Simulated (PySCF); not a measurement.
PySCF input (PW6B95/def2-TZVPD):

```python
from pyscf import gto, scf, dft

mol = gto.M(
    atom='''
    C     0.00053452    0.00126565    0.33943617
    H     0.00225136    0.00533085    1.42969220
    F     0.00598628    1.25541479   -0.13307438
    F     1.08434551   -0.63379114   -0.12772827
    F    -1.09093829   -0.62305973   -0.12434282
    ''',
    basis='def2-tzvpd',
    charge=0,
    spin=0,
    verbose=4,
)

mf = dft.RKS(mol, xc='pw6b95').density_fit(auxbasis='def2-universal-jkfit')
mf.grids.level = 3
mf.conv_tol = 1e-9
mf.max_cycle = 100
mf.max_memory = 1500
mf.kernel()
if not mf.converged:
    mf = mf.newton()
    mf.kernel(mf.make_rdm1())
mf.analyze()
```

Output:

```
PySCF version 2.14.0

[INPUT] verbose = 4
[INPUT] num. atoms = 5
[INPUT] num. electrons = 34
[INPUT] charge = 0
[INPUT] spin (= nelec alpha-beta = 2S) = 0
[INPUT] symmetry False subgroup None
[INPUT] Mole.unit = angstrom
[INPUT] Symbol           X                Y                Z      unit          X                Y                Z       unit  Magmom
[INPUT]  1 C      0.000534520000   0.001265650000   0.339436170000 AA    0.001010096408   0.002391731870   0.641441398071 Bohr   0.0
[INPUT]  2 H      0.002251360000   0.005330850000   1.429692200000 AA    0.004254453808   0.010073846511   2.701726700427 Bohr   0.0
[INPUT]  3 F      0.005986280000   1.255414790000  -0.133074380000 AA    0.011312429705   2.372390125828  -0.251474132396 Bohr   0.0
[INPUT]  4 F      1.084345510000  -0.633791140000  -0.127728270000 AA    2.049116038302  -1.197691674776  -0.241371448664 Bohr   0.0
[INPUT]  5 F     -1.090938290000  -0.623059730000  -0.124342820000 AA   -2.061574586901  -1.177412248945  -0.234973875356 Bohr   0.0

nuclear repulsion = 133.129740290281
number of shells = 60
number of NR pGTOs = 228
number of NR cGTOs = 166
basis = def2-tzvpd
ecp = {}

******** <class 'pyscf.df.df_jk.DFRKS'> ********
method = DFRKS
initial guess = minao
damping factor = 0
level_shift factor = 0
DIIS = <class 'pyscf.scf.diis.CDIIS'>
diis_start_cycle = 1
diis_space = 8
diis_damp = 0
SCF conv_tol = 1e-09
SCF conv_tol_grad = None
SCF max_cycles = 100
direct_scf = False
XC library pyscf.dft.libxc version 7.1.2
    S. Lehtola, C. Steigemann, M. J. T. Oliveira, and M. A. L. Marques,  SoftwareX 7, 1–5 (2018)
XC functionals = pw6b95
    Y. Zhao and D. G. Truhlar,  J. Phys. Chem. A 109, 5656 (2005)
radial grids:
    Treutler-Ahlrichs [JCP 102, 346 (1995); DOI:10.1063/1.469408] (M4) radial grids

becke partition: Becke, JCP 88, 2547 (1988); DOI:10.1063/1.454033
pruning grids: <function nwchem_prune>
grids dens level: 3
symmetrized grids: False
atomic radii adjust function: <function treutler_atomic_radii_adjust>
small_rho_cutoff = 0
Set gradient conv threshold to 3.16228e-05
Initial guess from minao.
tot grids = 66712
******** <class 'pyscf.df.df.DF'> ********
auxbasis = def2-universal-jkfit
init E= -339.221787978648
  HOMO = -0.415095346224756  LUMO = 0.00836968700351193  gap/eV = 11.52307
cycle= 1 E= -338.624783804356  delta_E= 0.597  |g|= 0.91  |ddm|= 1.61
  HOMO = -0.375863940761143  LUMO = -0.0120840543270546  gap/eV = 9.89895
cycle= 2 E= -338.480878894405  delta_E= 0.144  |g|= 1.38  |ddm|= 0.981
  HOMO = -0.432672045016051  LUMO = 0.00983683905688437  gap/eV = 12.04128
[...]
cycle= 8 E= -338.754058820328  delta_E= -1.93e-10  |g|= 8.09e-06  |ddm|= 2.66e-05
  HOMO = -0.429368158162695  LUMO = 0.0112806230747182  gap/eV = 11.99066
Extra cycle  E= -338.754058820333  delta_E= -4.55e-12  |g|= 7.09e-06  |ddm|= 9.39e-06
converged SCF energy = -338.754058820333
**** SCF Summaries ****
Total Energy =                        -338.754058820332773
Nuclear Repulsion Energy =             133.129740290280949
One-electron Energy =                 -734.254171395531898
Two-electron Energy =                  262.370372284918176
Two-electron Coulomb Energy =          299.981957856489373
DFT Exchange-Correlation Energy =      -37.611585571571183
HOMO-LUMO gap [eV] =                    11.990664085493776
**** MO energy ****
MO #1   energy= -24.9164907260439  occ= 2
MO #2   energy= -24.9164868367459  occ= 2
MO #3   energy= -24.9164777361415  occ= 2
MO #4   energy= -10.5552059156163  occ= 2
MO #5   energy= -1.36416756949907  occ= 2
MO #6   energy= -1.27822504733559  occ= 2
MO #7   energy= -1.27822109491121  occ= 2
MO #8   energy= -0.758322971662679 occ= 2
MO #9   energy= -0.641338272532585 occ= 2
MO #10  energy= -0.628216453680122 occ= 2
MO #11  energy= -0.628214863016507 occ= 2
MO #12  energy= -0.507453581596856 occ= 2
MO #13  energy= -0.507449974323142 occ= 2
MO #14  energy= -0.472077456193823 occ= 2
MO #15  energy= -0.472075696330395 occ= 2
MO #16  energy= -0.450897551604659 occ= 2
MO #17  energy= -0.429368158162695 occ= 2
MO #18  energy= 0.0112806230747182 occ= 0
MO #19  energy= 0.0447905118836277 occ= 0
MO #20  energy= 0.0504031698881806 occ= 0
MO #21  energy= 0.0504056997630797 occ= 0
MO #22  energy= 0.110148395175874  occ= 0
MO #23  energy= 0.110150245907404  occ= 0
MO #24  energy= 0.113659010219703  occ= 0
MO #25  energy= 0.113663964789732  occ= 0
MO #26  energy= 0.113944244016557  occ= 0
MO #27  energy= 0.152880950499402  occ= 0
MO #28  energy= 0.152881921639411  occ= 0
MO #29  energy= 0.17885066983985   occ= 0
MO #30  energy= 0.192257650354021  occ= 0
MO #31  energy= 0.201895495432336  occ= 0
MO #32  energy= 0.240671000884794  occ= 0
MO #33  energy= 0.258969448356932  occ= 0
MO #34  energy= 0.258971631524201  occ= 0
MO #35  energy= 0.28706684808283   occ= 0
MO #36  energy= 0.294930648242779  occ= 0
MO #37  energy= 0.294933714760367  occ= 0
MO #38  energy= 0.309775246628193  occ= 0
MO #39  energy= 0.321760190491802  occ= 0
MO #40  energy= 0.321762552052709  occ= 0
MO #41  energy= 0.385537119483111  occ= 0
MO #42  energy= 0.385541247117531  occ= 0
MO #43  energy= 0.416448060418067  occ= 0
MO #44  energy= 0.418789501009585  occ= 0
MO #45  energy= 0.418794561701174  occ= 0
MO #46  energy= 0.471092186990827  occ= 0
MO #47  energy= 0.573909135616794  occ= 0
MO #48  energy= 0.579516231729008  occ= 0
MO #49  energy= 0.579521912763031  occ= 0
MO #50  energy= 0.611417768138221  occ= 0
MO #51  energy= 0.611418863052908  occ= 0
MO #52  energy= 0.638818660253115  occ= 0
MO #53  energy= 0.655776296481156  occ= 0
MO #54  energy= 0.658428859498372  occ= 0
MO #55  energy= 0.667748637795592  occ= 0
MO #56  energy= 0.667759553682639  occ= 0
MO #57  energy= 0.698753608118526  occ= 0
MO #58  energy= 0.743812146578683  occ= 0
MO #59  energy= 0.743814465463727  occ= 0
MO #60  energy= 0.78886840619642   occ= 0
MO #61  energy= 0.788881413498404  occ= 0
MO #62  energy= 0.803313467007254  occ= 0
MO #63  energy= 0.921702804576262  occ= 0
MO #64  energy= 0.921710168408883  occ= 0
MO #65  energy= 0.982022454222518  occ= 0
MO #66  energy= 0.997917204301236  occ= 0
MO #67  energy= 0.99792096774426   occ= 0
MO #68  energy= 1.08751256816518   occ= 0
MO #69  energy= 1.11374353726537   occ= 0
MO #70  energy= 1.11374481134149   occ= 0
MO #71  energy= 1.14857735922415   occ= 0
MO #72  energy= 1.14857864636127   occ= 0
MO #73  energy= 1.21257004361834   occ= 0
MO #74  energy= 1.22709174272354   occ= 0
MO #75  energy= 1.23705636343596   occ= 0
MO #76  energy= 1.24054293970401   occ= 0
MO #77  energy= 1.24054833751722   occ= 0
MO #78  energy= 1.36131794380717   occ= 0
MO #79  energy= 1.36132565876517   occ= 0
MO #80  energy= 1.71982352823547   occ= 0
MO #81  energy= 1.83164336648544   occ= 0
MO #82  energy= 1.83166270400149   occ= 0
MO #83  energy= 2.04468417570677   occ= 0
MO #84  energy= 2.06424718754405   occ= 0
MO #85  energy= 2.06426053559718   occ= 0
MO #86  energy= 2.09553483829288   occ= 0
MO #87  energy= 2.10920773655254   occ= 0
MO #88  energy= 2.21979730490958   occ= 0
MO #89  energy= 2.21979995000516   occ= 0
MO #90  energy= 2.24254200502706   occ= 0
MO #91  energy= 2.38940060059768   occ= 0
MO #92  energy= 2.3894028026979    occ= 0
MO #93  energy= 2.41673528523268   occ= 0
MO #94  energy= 2.41673744877812   occ= 0
MO #95  energy= 2.53077012977956   occ= 0
MO #96  energy= 2.57018848016454   occ= 0
MO #97  energy= 2.75847877409629   occ= 0
MO #98  energy= 2.75882735341667   occ= 0
MO #99  energy= 2.75883115306854   occ= 0
MO #100 energy= 2.87553075617618   occ= 0
MO #101 energy= 2.90492395123967   occ= 0
MO #102 energy= 2.90493287292363   occ= 0
MO #103 energy= 3.21276654732957   occ= 0
MO #104 energy= 3.21278767184408   occ= 0
MO #105 energy= 3.22748452318731   occ= 0
MO #106 energy= 3.22750683214663   occ= 0
MO #107 energy= 3.30212719661533   occ= 0
[...]
```
